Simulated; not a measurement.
# BHO (singlet): the correlation ladder at distance B1–O2 = 1.272 Å, 6-31G, part 2 of 2

Gaussian basis; 6-31G, core rule «outside noble gas», up to 2 orbitals frozen.

## Step 11: CASSCF and MRCISD+Q, 10 electrons in 9 orbitals

File in.yaml:

```yaml
crystal:
  periodic: [false, false, false]
  atoms:
    - {symbol: B, position_ang: [0.000000, 0.000000, 1.165459]}
    - {symbol: O, position_ang: [0.000000, 0.000000, -0.106612]}
    - {symbol: H, position_ang: [0.000000, 0.000000, -1.058847]}
basis:
  gaussian: {orbitals: 6-31G}
correlation: {method: fic_mrcisd_q, electrons: outside_noble_gas, active_space: {window: {electrons: 10, orbitals: 9}, shells: [{species: B, l: s, shell: 2}, {species: B, l: p, shell: 2}, {species: H, l: s, shell: 1}, {species: O, l: s, shell: 2}, {species: O, l: p, shell: 2}]}}
```

Launch:

```console
dft run in.yaml --threads 1 --pin off --events-out ev --progress --plain --max-ram 2393MiB
```

Output:

```text
Functional definition: HF
  name "HF"
  cite "Fock, Z. Phys. 61, 126 (1930) doi:10.1007/BF01340294"
  parent pbe
  exchange = exact_x
  correlation = 0
386 factors; integrals over basis functions are off by at most 1.1e-7 eV
mean field evaluation 1: about -2721.3504 eV, gradient 2.6e1 eV
mean field evaluation 2: about -2721.3524 eV, gradient 2.6e1 eV
mean field evaluation 4: about -2722.5947 eV, gradient 1.5e0 eV
mean field evaluation 8: about -2722.6055 eV, gradient 4.5e-4 eV
mean field -2722.60550361 eV, -100.0539068092 hartree, gradient 1.8e-6 eV, S^2 0.000000; 0 other end points of the search recorded, 0 dependent functions left out
reference -2722.60550361 eV, -100.0539068092 hartree; 7, 7 occupied and 13, 13 virtual orbitals, 386 factors
state -2726.11192809 eV, -100.1827655322 hartree
contracted CI cycle   1: correlation 0.00000000 eV, 0.0000000000 hartree, residual 7.91e0 eV
contracted CI cycle   2: correlation -1.12745857 eV, -0.0414333382 hartree, residual 2.67e0 eV
contracted CI cycle   3: correlation -1.25683196 eV, -0.0461877227 hartree, residual 9.84e-1 eV
contracted CI cycle   4: correlation -1.27571998 eV, -0.0468818446 hartree, residual 3.94e-1 eV
contracted CI cycle   5: correlation -1.27814387 eV, -0.0469709208 hartree, residual 1.16e-1 eV
contracted CI cycle   6: correlation -1.27834753 eV, -0.0469784051 hartree, residual 3.51e-2 eV
contracted CI cycle   7: correlation -1.27836475 eV, -0.0469790380 hartree, residual 9.91e-3 eV
contracted CI cycle   8: correlation -1.27836614 eV, -0.0469790890 hartree, residual 2.67e-3 eV
contracted CI cycle   9: correlation -1.27836624 eV, -0.0469790927 hartree, residual 7.08e-4 eV
state -2726.11192809 eV, -100.1827655322 hartree; corrected -2727.43461291 eV, -100.2313733029 hartree
Total energy: -2727.43461291 eV, -100.2313733029 hartree
Checks for a lower state left out: starts, orbital_swaps
```

Run time: 4.9 s. Hardware: 1 thread of Intel Xeon at 2.60GHz, shared host; peak memory 0.33 GiB.

From the report: 4,076 determinants; active occupations 2.00, 1.99, 1.98, 1.97, 1.97, 0.03, 0.03, 0.02, 0.02.

## Step 12: CASSCF and NEVPT2, 10 electrons in 9 orbitals

File in.yaml:

```yaml
crystal:
  periodic: [false, false, false]
  atoms:
    - {symbol: B, position_ang: [0.000000, 0.000000, 1.165459]}
    - {symbol: O, position_ang: [0.000000, 0.000000, -0.106612]}
    - {symbol: H, position_ang: [0.000000, 0.000000, -1.058847]}
basis:
  gaussian: {orbitals: 6-31G}
correlation: {method: sc_nevpt2, electrons: outside_noble_gas, active_space: {window: {electrons: 10, orbitals: 9}, shells: [{species: B, l: s, shell: 2}, {species: B, l: p, shell: 2}, {species: H, l: s, shell: 1}, {species: O, l: s, shell: 2}, {species: O, l: p, shell: 2}]}}
```

The command is unchanged.

Output:

```text
Functional definition: HF
  name "HF"
  cite "Fock, Z. Phys. 61, 126 (1930) doi:10.1007/BF01340294"
  parent pbe
  exchange = exact_x
  correlation = 0
386 factors; integrals over basis functions are off by at most 1.1e-7 eV
mean field evaluation 1: about -2721.3504 eV, gradient 2.6e1 eV
mean field evaluation 2: about -2721.3524 eV, gradient 2.6e1 eV
mean field evaluation 4: about -2722.5947 eV, gradient 1.5e0 eV
mean field evaluation 8: about -2722.6055 eV, gradient 4.5e-4 eV
mean field -2722.60550361 eV, -100.0539068092 hartree, gradient 1.8e-6 eV, S^2 0.000000; 0 other end points of the search recorded, 0 dependent functions left out
reference -2722.60550361 eV, -100.0539068092 hartree; 7, 7 occupied and 13, 13 virtual orbitals, 386 factors
state -2726.11192809 eV, -100.1827655322 hartree
state -2726.11192809 eV, -100.1827655322 hartree; corrected -2726.85588334 eV, -100.2101053833 hartree
Total energy: -2726.85588334 eV, -100.2101053833 hartree
Checks for a lower state left out: starts, orbital_swaps
```

It took 3.2 s on 1 thread of Intel Xeon at 2.60GHz, shared host.

From the report: 4,076 determinants; active occupations 2.00, 1.99, 1.98, 1.97, 1.97, 0.03, 0.03, 0.02, 0.02.

## Step 13: Full CI

File in.yaml:

```yaml
crystal:
  periodic: [false, false, false]
  atoms:
    - {symbol: B, position_ang: [0.000000, 0.000000, 1.165459]}
    - {symbol: O, position_ang: [0.000000, 0.000000, -0.106612]}
    - {symbol: H, position_ang: [0.000000, 0.000000, -1.058847]}
basis:
  gaussian: {orbitals: 6-31G}
correlation: {method: fci, electrons: outside_noble_gas}
```

The command is unchanged.

Output:

```text
Functional definition: HF
  name "HF"
  cite "Fock, Z. Phys. 61, 126 (1930) doi:10.1007/BF01340294"
  parent pbe
  exchange = exact_x
  correlation = 0
386 factors; integrals over basis functions are off by at most 1.1e-7 eV
mean field evaluation 1: about -2721.3504 eV, gradient 2.6e1 eV
mean field evaluation 2: about -2721.3524 eV, gradient 2.6e1 eV
mean field evaluation 4: about -2722.5947 eV, gradient 1.5e0 eV
mean field evaluation 8: about -2722.6055 eV, gradient 4.5e-4 eV
mean field -2722.60550361 eV, -100.0539068092 hartree, gradient 1.8e-6 eV, S^2 0.000000; 0 other end points of the search recorded, 0 dependent functions left out
2 core orbitals not correlated: weight in the atoms' cores, before any rotation towards them, 1.000 or more for the frozen orbitals, at most 0.000 for the correlated occupied ones
reference -2722.60550361 eV, -100.0539068092 hartree; 5, 5 occupied and 13, 13 virtual orbitals, 386 factors
state -2727.57756832 eV, -100.2366268174 hartree
Total energy: -2727.57756832 eV, -100.2366268174 hartree
```

Run time: 79 s. Hardware: 1 thread of Intel Xeon at 2.60GHz, shared host; peak memory 1.2 GiB.

From the report: 18,367,552 determinants, symmetry A1.

## Step 14: How many determinants matter

Natural occupations of the FCI state about the gap (report; correlated orbitals 1 to 10): 1.987, 1.972, 1.967, 1.967, 1.905, 0.058, 0.058, 0.024, 0.020, 0.012. The count of effectively unpaired electrons, Σ n²(2 − n)², is 0.08; a single determinant of this spin has 0.

## Step 15: All levels against the top one

The yardstick is full CI for this spin, exact in this basis with these frozen cores. Rows without a time are mean-field rows or come out of runs for another level: lower rungs of the coupled-cluster runs, CASSCF and MRCISD of the multireference runs, or the Hartree-Fock search.

Differences are taken before rounding.

```
          method  energy from the lowest RHF (kJ/mol)  from FCI (kJ/mol)    time
             RHF                                  0.0             +479.7        
            RMP2                               -427.3              +52.4        
            CISD                               -435.8              +44.0  0.42 s
           RCCSD                               -465.8              +14.0        
        RCCSD(T)                               -477.3               +2.4  0.18 s
         BCCD(T)                               -477.8               +1.9  0.24 s
          RCCSDT                               -478.2               +1.5        
          CISDTQ                               -477.5               +2.2   2.3 s
       RCCSDT(Q)                               -479.9               -0.1  0.69 s
         RCCSDTQ                               -479.8                0.0     8 s
     CASSCF pair                                -47.9             +431.9        
     NEVPT2 pair                               -433.8              +45.9  0.24 s
     MRCISD pair                               -442.1              +37.6        
   MRCISD+Q pair                               -472.5               +7.2  0.54 s
  CASSCF valence                               -338.3             +141.4        
  NEVPT2 valence                               -410.1              +69.6   3.2 s
  MRCISD valence                               -461.7              +18.1        
MRCISD+Q valence                               -465.9              +13.8   4.9 s
             FCI                               -479.7                  0    79 s
```

Among the levels timed on like hardware and quicker than the yardstick, those that no quicker one beats, quickest first: RCCSD(T) (0.18 s, +2.4 kJ/mol); BCCD(T) (0.24 s, +1.9 kJ/mol); RCCSDT(Q) (0.69 s, -0.1 kJ/mol); RCCSDTQ (8 s, 0.0 kJ/mol). Runs this short are mostly start-up, so their order is noise.

## Step 16: Summary of results

The summary covers parts 1 to 2.

```
                         quantity                                                  value
          FCI from the RHF energy                                             -4.9721 eV
                    RMP2 from FCI                                           +52.4 kJ/mol
                   RCCSD from FCI                                           +14.0 kJ/mol
                RCCSD(T) from FCI                                            +2.4 kJ/mol
               RCCSDT(Q) from FCI                                            -0.1 kJ/mol
             NEVPT2 pair from FCI                                           +45.9 kJ/mol
           MRCISD+Q pair from FCI                                            +7.2 kJ/mol
          NEVPT2 valence from FCI                                           +69.6 kJ/mol
levels within 1 kcal/mol (43 meV)  RCCSD(T), BCCD(T), RCCSDT, CISDTQ, RCCSDT(Q), RCCSDTQ
                    T1 diagnostic                                                  0.019
   effectively unpaired electrons                                                   0.08
```

What this shows: RCCSD(T) misses by +2.4 kJ/mol, 0.5 % of the correlation energy. One determinant dominates. Of the multireference levels listed MRCISD+Q pair comes nearest in total energy (+7.2 kJ/mol), which doesn't show that its space is the better one. These misses are within one basis, not against nature.
